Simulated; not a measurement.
# AlH₃Cl (doublet): wB97M-V, B2PLYP, RPA-PBE over a scan of the distance Al1–H4 along a hydrogen transfer, cc-pVDZ

How well do these functionals follow the top wave-function level for AlH₃Cl (doublet) over a scan of the distance Al1–H4 along a hydrogen transfer?

The runs use an electronic-structure code, Gaussian basis; cc-pVDZ, all electrons in the functionals, frozen cores in the correlation of double hybrids and RPA.

Plan: wB97M-V, B2PLYP, RPA-PBE, at 1.475 Å; 1.586 Å; 1.704 Å; 1.822 Å; 1.940 Å; 2.059 Å; 2.177 Å; 2.295 Å; 2.413 Å.

13 further runs of the same task are left out: 9 for a known fault of the program, 1 for a mislabelled method, 1 that didn't finish, 2 set aside as unsound or not needed.

**1. What is computed**

The geometry derives from fragments relaxed apart (PBE0/def2-TZVP) and kept rigid, so it is no stationary point. A hydrogen atom is moved between rigid fragments.

5 atoms, charge 0, spin multiplicity 2.

Atoms are counted from 1 here; the program's logs count them from 0.

Bond lengths: Al1–H2 1.586 Å, Al1–H3 1.586 Å, Al1–H4 1.586 Å. Angles: H2–Al1–H3 120.0°, H2–Al1–H4 120.0°, H3–Al1–H4 120.0°.

No dispersion term is added; wB97M-V holds VV10 nonlocal correlation.

The geometry shown and the zero of energy belong to the point 1.586 Å. The yardstick, UCCSDT(Q), and other wave-function levels (R restricted, U unrestricted, valence and pair active spaces) come from earlier runs.

**2. wB97M-V, 1.475 Å**

Input file in.yaml:

```yaml
crystal:
  periodic: [false, false, false]
  atoms:
    - {symbol: Al, position_ang: [-2.036377, 0.000000, 0.000000]}
    - {symbol: H, position_ang: [-2.829301, 1.373384, 0.000000]}
    - {symbol: H, position_ang: [-2.829301, -1.373384, 0.000000]}
    - {symbol: H, position_ang: [-0.561377, 0.000000, 0.000000]}
    - {symbol: Cl, position_ang: [1.726623, 0.000000, 0.000000]}
basis:
  gaussian: {orbitals: cc-pVDZ}
magnetization: {spin_polarized: true, initial_magnetization: 1}
hamiltonian: {xc: {name: wB97M-V}}
output: {orbitals: {seedname: orbitals}}
```

On the command line:

```bash
$ dft run in.yaml --threads 1 --pin off --events-out ev --progress --plain --max-ram 2393MiB
```

The log of the run, shortened:

```text
Functional definition: wB97M-V
  name "wB97M-V"
  cite "Mardirossian & Head-Gordon, J. Chem. Phys. 144, 214110 (2016) doi:10.1063/1.4952647"
  cite "Becke, J. Chem. Phys. 107, 8554 (1997) doi:10.1063/1.475007"
  cite "Vydrov & Van Voorhis, J. Chem. Phys. 133, 244103 (2010) doi:10.1063/1.3521275"
  # Of w^i u^j: cxij and so on, Table III.
[...]
  gx(w, u) = 1 - cx + cx01*u + cx10*w
  gss(w, u) = css00 + css04*u^4 + css10*w + css20*w^2 + css43*w^4*u^3
  gos(w, u) = cos00 + cos10*w + (cos20 + cos21*u)*w^2 + (cos60 + cos61*u)*w^6
[...]
      + integral(e_c_pw_mod_opposite_spin*gos(b97_w_opposite, b97_u_opposite)) + vv10(b, c)
502 factors; integrals over basis functions are off by at most 1.1e-3 eV
166 factors; integrals over basis functions are off by at most 3.5e-5 eV
[...]
mean field -19164.39992726 eV, -704.2787072299 hartree, gradient 9.7e-6 eV, S^2 0.751942; 2 other end points of the search recorded, 0 dependent functions left out
reference -19164.39997345 eV, -704.2787089274 hartree; 17, 16 occupied and 34, 35 virtual orbitals, 502 factors
Total energy: -19164.39997345 eV, -704.2787089274 hartree
```

Run time: 20 s. Hardware: 1 thread of Arm Neoverse N1, shared host.

From the report: ⟨S²⟩ of the determinant 0.752 (pure doublet: 0.75).

**3. wB97M-V, 1.586 Å**

Input file in.yaml:

```yaml
crystal:
  periodic: [false, false, false]
  atoms:
    - {symbol: Al, position_ang: [-2.038084, 0.000000, 0.000000]}
    - {symbol: H, position_ang: [-2.831008, 1.373384, 0.000000]}
    - {symbol: H, position_ang: [-2.831008, -1.373384, 0.000000]}
    - {symbol: H, position_ang: [-0.452237, 0.000000, 0.000000]}
    - {symbol: Cl, position_ang: [1.724916, 0.000000, 0.000000]}
basis:
  gaussian: {orbitals: cc-pVDZ}
magnetization: {spin_polarized: true, initial_magnetization: 1}
hamiltonian: {xc: {name: wB97M-V}}
output: {forces: true, orbitals: {seedname: orbitals}}
```

The command is unchanged.

The log of the run:

```text
Functional definition: wB97M-V
  name "wB97M-V"
  cite "Mardirossian & Head-Gordon, J. Chem. Phys. 144, 214110 (2016) doi:10.1063/1.4952647"
  cite "Becke, J. Chem. Phys. 107, 8554 (1997) doi:10.1063/1.475007"
  cite "Vydrov & Van Voorhis, J. Chem. Phys. 133, 244103 (2010) doi:10.1063/1.3521275"
  # Of w^i u^j: cxij and so on, Table III.
  parameter omega = 0.3/bohr
  parameter cx = 0.15
  parameter cx01 = 1.007
  parameter cx10 = 0.259
  parameter css00 = 0.443
  parameter css04 = -1.437
  parameter css10 = -4.535
  parameter css20 = -3.390
  parameter css43 = 4.278
  parameter cos00 = 1.000
  parameter cos10 = 1.358
  parameter cos20 = 2.924
  parameter cos21 = -8.812
  parameter cos60 = -1.390
  parameter cos61 = 9.142
  parameter b = 6.0
  parameter c = 0.01
  gx(w, u) = 1 - cx + cx01*u + cx10*w
  gss(w, u) = css00 + css04*u^4 + css10*w + css20*w^2 + css43*w^4*u^3
  gos(w, u) = cos00 + cos10*w + (cos20 + cos21*u)*w^2 + (cos60 + cos61*u)*w^6
  exchange = spin_sum(e_x_unif_sr(omega)*gx(b97_w, b97_u_x)) + cx*exact_x_sr(omega) + exact_x_lr(omega)
  correlation = spin_sum(e_c_pw_mod_same_spin*gss(b97_w, b97_u_same))
      + integral(e_c_pw_mod_opposite_spin*gos(b97_w_opposite, b97_u_opposite)) + vv10(b, c)
502 factors; integrals over basis functions are off by at most 1.2e-3 eV
166 factors; integrals over basis functions are off by at most 3.4e-5 eV
mean field evaluation 1: about -19162.9808 eV, gradient 1.1e1 eV
mean field evaluation 2: about -19164.0265 eV, gradient 8.6e0 eV
mean field evaluation 4: about -19164.5219 eV, gradient 6.9e-1 eV
mean field evaluation 8: about -19164.5588 eV, gradient 6.0e-2 eV
mean field evaluation 16: about -19164.5588 eV, gradient 5.2e-5 eV
mean field -19164.55883874 eV, -704.2845471192 hartree, gradient 2.2e-6 eV, S^2 0.752425; 2 other end points of the search recorded, 0 dependent functions left out
the calculation of the forces begins
reference -19164.55888494 eV, -704.2845488171 hartree; 17, 16 occupied and 34, 35 virtual orbitals, 502 factors
Total energy: -19164.55888494 eV, -704.2845488171 hartree
Atom 0 at    -2.038084     0.000000     0.000000 Å, force    -0.595266     0.000000    -0.000000 eV/Å
Atom 1 at    -2.831008     1.373384     0.000000 Å, force     0.134061    -0.013287     0.000000 eV/Å
Atom 2 at    -2.831008    -1.373384     0.000000 Å, force     0.134061     0.013287     0.000000 eV/Å
Atom 3 at    -0.452237     0.000000     0.000000 Å, force     0.719722    -0.000000    -0.000000 eV/Å
Atom 4 at     1.724916     0.000000     0.000000 Å, force    -0.392578     0.000000     0.000000 eV/Å
Dipole moment:    -0.416337     0.000000     0.000000 e Å
```

It took 20 s on 1 thread of Arm Neoverse N1, shared host.

From the report: ⟨S²⟩ of the determinant 0.752 (pure doublet: 0.75).

**4. wB97M-V, 1.704 Å**

Input file in.yaml:

```yaml
crystal:
  periodic: [false, false, false]
  atoms:
    - {symbol: Al, position_ang: [-2.039903, 0.000000, 0.000000]}
    - {symbol: H, position_ang: [-2.832827, 1.373384, 0.000000]}
    - {symbol: H, position_ang: [-2.832827, -1.373384, 0.000000]}
    - {symbol: H, position_ang: [-0.335903, 0.000000, 0.000000]}
    - {symbol: Cl, position_ang: [1.723097, 0.000000, 0.000000]}
basis:
  gaussian: {orbitals: cc-pVDZ}
magnetization: {spin_polarized: true, initial_magnetization: 1}
hamiltonian: {xc: {name: wB97M-V}}
output: {orbitals: {seedname: orbitals}}
```

Same command.

The log of the run, shortened:

```text
Functional definition: wB97M-V
  name "wB97M-V"
  cite "Mardirossian & Head-Gordon, J. Chem. Phys. 144, 214110 (2016) doi:10.1063/1.4952647"
  cite "Becke, J. Chem. Phys. 107, 8554 (1997) doi:10.1063/1.475007"
  cite "Vydrov & Van Voorhis, J. Chem. Phys. 133, 244103 (2010) doi:10.1063/1.3521275"
  # Of w^i u^j: cxij and so on, Table III.
[...]
  gx(w, u) = 1 - cx + cx01*u + cx10*w
[...]
502 factors; integrals over basis functions are off by at most 1.8e-3 eV
166 factors; integrals over basis functions are off by at most 3.3e-5 eV
[...]
mean field -19164.58506286 eV, -704.2855108376 hartree, gradient 3.0e-5 eV, S^2 0.753340; 2 other end points of the search recorded, 0 dependent functions left out
reference -19164.58510905 eV, -704.2855125354 hartree; 17, 16 occupied and 34, 35 virtual orbitals, 502 factors
Total energy: -19164.58510905 eV, -704.2855125354 hartree
```

Wall time 19 s (1 thread of Arm Neoverse N1, shared host).

From the report: ⟨S²⟩ of the determinant 0.753 (pure doublet: 0.75).

From 1.586 Å: -2.5 kJ/mol.

**5. wB97M-V, 1.822 Å**

Input file in.yaml:

```yaml
crystal:
  periodic: [false, false, false]
  atoms:
    - {symbol: Al, position_ang: [-2.041720, 0.000000, 0.000000]}
    - {symbol: H, position_ang: [-2.834644, 1.373384, 0.000000]}
    - {symbol: H, position_ang: [-2.834644, -1.373384, 0.000000]}
    - {symbol: H, position_ang: [-0.219720, 0.000000, 0.000000]}
    - {symbol: Cl, position_ang: [1.721280, 0.000000, 0.000000]}
basis:
  gaussian: {orbitals: cc-pVDZ}
magnetization: {spin_polarized: true, initial_magnetization: 1}
hamiltonian: {xc: {name: wB97M-V}}
output: {forces: true, orbitals: {seedname: orbitals}}
```

Same command.

The log of the run:

```text
Functional definition: wB97M-V
  name "wB97M-V"
  cite "Mardirossian & Head-Gordon, J. Chem. Phys. 144, 214110 (2016) doi:10.1063/1.4952647"
  cite "Becke, J. Chem. Phys. 107, 8554 (1997) doi:10.1063/1.475007"
  cite "Vydrov & Van Voorhis, J. Chem. Phys. 133, 244103 (2010) doi:10.1063/1.3521275"
  # Of w^i u^j: cxij and so on, Table III.
  parameter omega = 0.3/bohr
  parameter cx = 0.15
  parameter cx01 = 1.007
  parameter cx10 = 0.259
  parameter css00 = 0.443
  parameter css04 = -1.437
  parameter css10 = -4.535
  parameter css20 = -3.390
  parameter css43 = 4.278
  parameter cos00 = 1.000
  parameter cos10 = 1.358
  parameter cos20 = 2.924
  parameter cos21 = -8.812
  parameter cos60 = -1.390
  parameter cos61 = 9.142
  parameter b = 6.0
  parameter c = 0.01
  gx(w, u) = 1 - cx + cx01*u + cx10*w
  gss(w, u) = css00 + css04*u^4 + css10*w + css20*w^2 + css43*w^4*u^3
  gos(w, u) = cos00 + cos10*w + (cos20 + cos21*u)*w^2 + (cos60 + cos61*u)*w^6
  exchange = spin_sum(e_x_unif_sr(omega)*gx(b97_w, b97_u_x)) + cx*exact_x_sr(omega) + exact_x_lr(omega)
  correlation = spin_sum(e_c_pw_mod_same_spin*gss(b97_w, b97_u_same))
      + integral(e_c_pw_mod_opposite_spin*gos(b97_w_opposite, b97_u_opposite)) + vv10(b, c)
504 factors; integrals over basis functions are off by at most 2.3e-3 eV
166 factors; integrals over basis functions are off by at most 3.3e-5 eV
mean field evaluation 1: about -19163.1459 eV, gradient 1.1e1 eV
mean field evaluation 2: about -19164.0157 eV, gradient 8.9e0 eV
mean field evaluation 4: about -19164.5135 eV, gradient 6.2e-1 eV
mean field evaluation 8: about -19164.5471 eV, gradient 5.9e-2 eV
mean field evaluation 16: about -19164.5472 eV, gradient 5.2e-5 eV
mean field -19164.54718327 eV, -704.2841187885 hartree, gradient 5.2e-5 eV, S^2 0.754678; 2 other end points of the search recorded, 0 dependent functions left out
the calculation of the forces begins
reference -19164.54722943 eV, -704.2841204847 hartree; 17, 16 occupied and 34, 35 virtual orbitals, 504 factors
Total energy: -19164.54722943 eV, -704.2841204847 hartree
Atom 0 at    -2.041720     0.000000     0.000000 Å, force     0.796199     0.000000    -0.000000 eV/Å
Atom 1 at    -2.834644     1.373384     0.000000 Å, force     0.226804    -0.002575     0.000000 eV/Å
Atom 2 at    -2.834644    -1.373384     0.000000 Å, force     0.226804     0.002575     0.000000 eV/Å
Atom 3 at    -0.219720     0.000000     0.000000 Å, force    -0.384699    -0.000000    -0.000000 eV/Å
Atom 4 at     1.721280     0.000000     0.000000 Å, force    -0.865108     0.000000     0.000000 eV/Å
Dipole moment:    -0.718942     0.000000    -0.000000 e Å
```

Run time: 16 s. Hardware: 1 thread of Arm Neoverse N1, shared host.

From the report: ⟨S²⟩ of the determinant 0.755 (pure doublet: 0.75).

From 1.586 Å: +1.1 kJ/mol.

**6. wB97M-V, 1.940 Å**

Input file in.yaml:

```yaml
crystal:
  periodic: [false, false, false]
  atoms:
    - {symbol: Al, position_ang: [-2.043537, 0.000000, 0.000000]}
    - {symbol: H, position_ang: [-2.836461, 1.373384, 0.000000]}
    - {symbol: H, position_ang: [-2.836461, -1.373384, 0.000000]}
    - {symbol: H, position_ang: [-0.103537, 0.000000, 0.000000]}
    - {symbol: Cl, position_ang: [1.719463, 0.000000, 0.000000]}
basis:
  gaussian: {orbitals: cc-pVDZ}
magnetization: {spin_polarized: true, initial_magnetization: 1}
hamiltonian: {xc: {name: wB97M-V}}
output: {orbitals: {seedname: orbitals}}
```

The command is unchanged.

The log of the run, shortened:

```text
Functional definition: wB97M-V
  name "wB97M-V"
  cite "Mardirossian & Head-Gordon, J. Chem. Phys. 144, 214110 (2016) doi:10.1063/1.4952647"
  cite "Becke, J. Chem. Phys. 107, 8554 (1997) doi:10.1063/1.475007"
  cite "Vydrov & Van Voorhis, J. Chem. Phys. 133, 244103 (2010) doi:10.1063/1.3521275"
  # Of w^i u^j: cxij and so on, Table III.
[...]
  gx(w, u) = 1 - cx + cx01*u + cx10*w
[...]
504 factors; integrals over basis functions are off by at most 2.2e-3 eV
166 factors; integrals over basis functions are off by at most 3.2e-5 eV
[...]
mean field -19164.51698448 eV, -704.2830090036 hartree, gradient 4.6e-5 eV, S^2 0.755816; 1 other end points of the search recorded, 0 dependent functions left out
reference -19164.51703052 eV, -704.2830106954 hartree; 17, 16 occupied and 34, 35 virtual orbitals, 504 factors
Total energy: -19164.51703052 eV, -704.2830106954 hartree
```

Run time: 14 s. Hardware: 1 thread of Arm Neoverse N1, shared host.

From the report: ⟨S²⟩ of the determinant 0.756 (pure doublet: 0.75).

From 1.586 Å: +4.0 kJ/mol.

**7. wB97M-V, 2.059 Å**

Input file in.yaml:

```yaml
crystal:
  periodic: [false, false, false]
  atoms:
    - {symbol: Al, position_ang: [-2.045370, 0.000000, 0.000000]}
    - {symbol: H, position_ang: [-2.838293, 1.373384, 0.000000]}
    - {symbol: H, position_ang: [-2.838293, -1.373384, 0.000000]}
    - {symbol: H, position_ang: [0.013630, 0.000000, 0.000000]}
    - {symbol: Cl, position_ang: [1.717630, 0.000000, 0.000000]}
basis:
  gaussian: {orbitals: cc-pVDZ}
magnetization: {spin_polarized: true, initial_magnetization: 1}
hamiltonian: {xc: {name: wB97M-V}}
output: {forces: true, orbitals: {seedname: orbitals}}
```

Launched as before.

The log of the run:

```text
Functional definition: wB97M-V
  name "wB97M-V"
  cite "Mardirossian & Head-Gordon, J. Chem. Phys. 144, 214110 (2016) doi:10.1063/1.4952647"
  cite "Becke, J. Chem. Phys. 107, 8554 (1997) doi:10.1063/1.475007"
  cite "Vydrov & Van Voorhis, J. Chem. Phys. 133, 244103 (2010) doi:10.1063/1.3521275"
  # Of w^i u^j: cxij and so on, Table III.
  parameter omega = 0.3/bohr
  parameter cx = 0.15
  parameter cx01 = 1.007
  parameter cx10 = 0.259
  parameter css00 = 0.443
  parameter css04 = -1.437
  parameter css10 = -4.535
  parameter css20 = -3.390
  parameter css43 = 4.278
  parameter cos00 = 1.000
  parameter cos10 = 1.358
  parameter cos20 = 2.924
  parameter cos21 = -8.812
  parameter cos60 = -1.390
  parameter cos61 = 9.142
  parameter b = 6.0
  parameter c = 0.01
  gx(w, u) = 1 - cx + cx01*u + cx10*w
  gss(w, u) = css00 + css04*u^4 + css10*w + css20*w^2 + css43*w^4*u^3
  gos(w, u) = cos00 + cos10*w + (cos20 + cos21*u)*w^2 + (cos60 + cos61*u)*w^6
  exchange = spin_sum(e_x_unif_sr(omega)*gx(b97_w, b97_u_x)) + cx*exact_x_sr(omega) + exact_x_lr(omega)
  correlation = spin_sum(e_c_pw_mod_same_spin*gss(b97_w, b97_u_same))
      + integral(e_c_pw_mod_opposite_spin*gos(b97_w_opposite, b97_u_opposite)) + vv10(b, c)
506 factors; integrals over basis functions are off by at most 1.6e-3 eV
166 factors; integrals over basis functions are off by at most 3.1e-5 eV
mean field evaluation 1: about -19163.4459 eV, gradient 1.1e1 eV
mean field evaluation 2: about -19164.1501 eV, gradient 8.1e0 eV
mean field evaluation 4: about -19164.5345 eV, gradient 3.6e-1 eV
mean field evaluation 8: about -19164.5582 eV, gradient 6.6e-2 eV
mean field evaluation 16: about -19164.5584 eV, gradient 3.4e-5 eV
mean field -19164.55838324 eV, -704.2845303797 hartree, gradient 3.4e-5 eV, S^2 0.755377; 0 other end points of the search recorded, 0 dependent functions left out
the calculation of the forces begins
reference -19164.55842905 eV, -704.2845320632 hartree; 17, 16 occupied and 34, 35 virtual orbitals, 506 factors
Total energy: -19164.55842905 eV, -704.2845320632 hartree
Atom 0 at    -2.045370     0.000000     0.000000 Å, force     0.663125     0.000000    -0.000000 eV/Å
Atom 1 at    -2.838293     1.373384     0.000000 Å, force     0.200979     0.052355     0.000000 eV/Å
Atom 2 at    -2.838293    -1.373384     0.000000 Å, force     0.200979    -0.052355     0.000000 eV/Å
Atom 3 at     0.013630     0.000000     0.000000 Å, force     0.785366    -0.000000    -0.000000 eV/Å
Atom 4 at     1.717630     0.000000     0.000000 Å, force    -1.850450     0.000000     0.000000 eV/Å
Dipole moment:    -0.816561     0.000000     0.000000 e Å
```

Wall time 17 s (1 thread of Arm Neoverse N1, shared host).

From the report: ⟨S²⟩ of the determinant 0.755 (pure doublet: 0.75).

From 1.586 Å: 0.0 kJ/mol.

**8. wB97M-V, 2.177 Å**

Input file in.yaml:

```yaml
crystal:
  periodic: [false, false, false]
  atoms:
    - {symbol: Al, position_ang: [-2.047187, 0.000000, 0.000000]}
    - {symbol: H, position_ang: [-2.840110, 1.373384, 0.000000]}
    - {symbol: H, position_ang: [-2.840110, -1.373384, 0.000000]}
    - {symbol: H, position_ang: [0.129813, 0.000000, 0.000000]}
    - {symbol: Cl, position_ang: [1.715813, 0.000000, 0.000000]}
basis:
  gaussian: {orbitals: cc-pVDZ}
magnetization: {spin_polarized: true, initial_magnetization: 1}
hamiltonian: {xc: {name: wB97M-V}}
output: {forces: true, orbitals: {seedname: orbitals}}
```

The command is unchanged.

The log of the run:

```text
Functional definition: wB97M-V
  name "wB97M-V"
  cite "Mardirossian & Head-Gordon, J. Chem. Phys. 144, 214110 (2016) doi:10.1063/1.4952647"
  cite "Becke, J. Chem. Phys. 107, 8554 (1997) doi:10.1063/1.475007"
  cite "Vydrov & Van Voorhis, J. Chem. Phys. 133, 244103 (2010) doi:10.1063/1.3521275"
  # Of w^i u^j: cxij and so on, Table III.
  parameter omega = 0.3/bohr
  parameter cx = 0.15
  parameter cx01 = 1.007
  parameter cx10 = 0.259
  parameter css00 = 0.443
  parameter css04 = -1.437
  parameter css10 = -4.535
  parameter css20 = -3.390
  parameter css43 = 4.278
  parameter cos00 = 1.000
  parameter cos10 = 1.358
  parameter cos20 = 2.924
  parameter cos21 = -8.812
  parameter cos60 = -1.390
  parameter cos61 = 9.142
  parameter b = 6.0
  parameter c = 0.01
  gx(w, u) = 1 - cx + cx01*u + cx10*w
  gss(w, u) = css00 + css04*u^4 + css10*w + css20*w^2 + css43*w^4*u^3
  gos(w, u) = cos00 + cos10*w + (cos20 + cos21*u)*w^2 + (cos60 + cos61*u)*w^6
  exchange = spin_sum(e_x_unif_sr(omega)*gx(b97_w, b97_u_x)) + cx*exact_x_sr(omega) + exact_x_lr(omega)
  correlation = spin_sum(e_c_pw_mod_same_spin*gss(b97_w, b97_u_same))
      + integral(e_c_pw_mod_opposite_spin*gos(b97_w_opposite, b97_u_opposite)) + vv10(b, c)
506 factors; integrals over basis functions are off by at most 1.1e-3 eV
166 factors; integrals over basis functions are off by at most 2.9e-5 eV
mean field evaluation 1: about -19163.7077 eV, gradient 1.1e1 eV
mean field evaluation 2: about -19164.3755 eV, gradient 7.3e0 eV
mean field evaluation 4: about -19164.6805 eV, gradient 2.7e-1 eV
mean field evaluation 8: about -19164.7030 eV, gradient 4.0e-2 eV
mean field evaluation 16: about -19164.7031 eV, gradient 3.3e-5 eV
mean field -19164.70306389 eV, -704.2898472958 hartree, gradient 3.3e-5 eV, S^2 0.753423; 0 other end points of the search recorded, 0 dependent functions left out
the calculation of the forces begins
reference -19164.70310943 eV, -704.2898489693 hartree; 17, 16 occupied and 34, 35 virtual orbitals, 506 factors
Total energy: -19164.70310943 eV, -704.2898489693 hartree
Atom 0 at    -2.047187     0.000000     0.000000 Å, force     0.374065     0.000000    -0.000000 eV/Å
Atom 1 at    -2.840110     1.373384     0.000000 Å, force     0.126551     0.091587     0.000000 eV/Å
Atom 2 at    -2.840110    -1.373384     0.000000 Å, force     0.126551    -0.091587     0.000000 eV/Å
Atom 3 at     0.129813     0.000000     0.000000 Å, force     1.608764    -0.000000    -0.000000 eV/Å
Atom 4 at     1.715813     0.000000     0.000000 Å, force    -2.235931     0.000000     0.000000 eV/Å
Dipole moment:    -0.714836    -0.000000     0.000000 e Å
```

It took 16 s on 1 thread of Arm Neoverse N1, shared host.

From the report: ⟨S²⟩ of the determinant 0.753 (pure doublet: 0.75).

From 1.586 Å: -13.9 kJ/mol.

(Part 1 of 3 ends here.)
